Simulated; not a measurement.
Molecule: C$_{2}$H$_{4}$O$_{2}$ (charge 0, singlet). SMILES: C(=O)(C)O
Geometry from a B3LYP-D3(BJ)/def2-TZVP optimisation:
```
C
O 1 1.2025
O 1 1.3558 2 122.39
H 3 0.9701 1 106.86 2 -0.03
C 1 1.5012 2 126.08 3 -179.94
H 5 1.0858 1 109.58 2 -0.86
H 5 1.0907 6 110.18 1 120.98
H 5 1.0909 6 110.09 7 118.23
```
Charge 0, spin multiplicity 1.

Wanted: enthalpy of formation at 298 K, in kcal/mol. Conventions: open shells spin-unrestricted; no dispersion term unless named; 6-31G* and kin with 6d, 5d where marked; no spin-orbit coupling; non-relativistic. Ab initio and DFT rows: single points at B3LYP-D3(BJ) geometries, with unscaled harmonic terms from B3LYP/6-31G* at its own minima, enthalpies of formation by atomisation with measured atoms.

| species | coefficient | E at HF/6-31G*, Eh | E at PBE0/def2-TZVPD, Eh | H(298 K) - E, kcal/mol |
|---|---|---|---|---|
| CC(=O)O | +1 | -227.80918 | -228.93260 | 42.38 |
| C atom | -2 | -37.68086 | -37.80543 | - |
| H atom | -4 | -0.49823 | -0.50104 | - |
| O atom | -2 | -74.78393 | -75.01925 | - |

The atoms take no thermal term, since their enthalpies of formation at 0 K are used: the result is the sum of coefficient times E, plus the molecule's thermal term, plus number times (enthalpy of formation minus H(298) - H(0)) over the atoms. Measured values of the atoms (G2/97 table in ASE), kcal/mol:

| atom | number | enthalpy of formation of the gas at 0 K | H(298) - H(0) of the element's standard state |
|---|---|---|---|
| C | 2 | 169.98 | 0.25 |
| H | 4 | 51.63 | 1.01 |
| O | 2 | 58.99 | 1.04 |

Measured values: G2/97 table in ASE (Curtiss et al.); they hold spin-orbit and core effects, anharmonicity and other conformers.  Value to compare with, the measured value: -103.4 kcal/mol. 1 Eh = 627.5095 kcal/mol.

Q: Work the quantity out at each level, and compare with the measured value.

A: 
- HF/6-31G*: the sum of coefficient times E is -0.88668 Eh, or -556.40 kcal/mol; the thermal terms add 42.38; the atoms' measured terms add 657.84. Result: 143.8 kcal/mol. Its error against the measured value is 247.2 kcal/mol.
- PBE0/def2-TZVPD: the sum of coefficient times E is -1.27908 Eh, or -802.63 kcal/mol; the thermal terms add 42.38; the atoms' measured terms add 657.84. Result: -102.4 kcal/mol. Its error against the measured value is 1.0 kcal/mol.
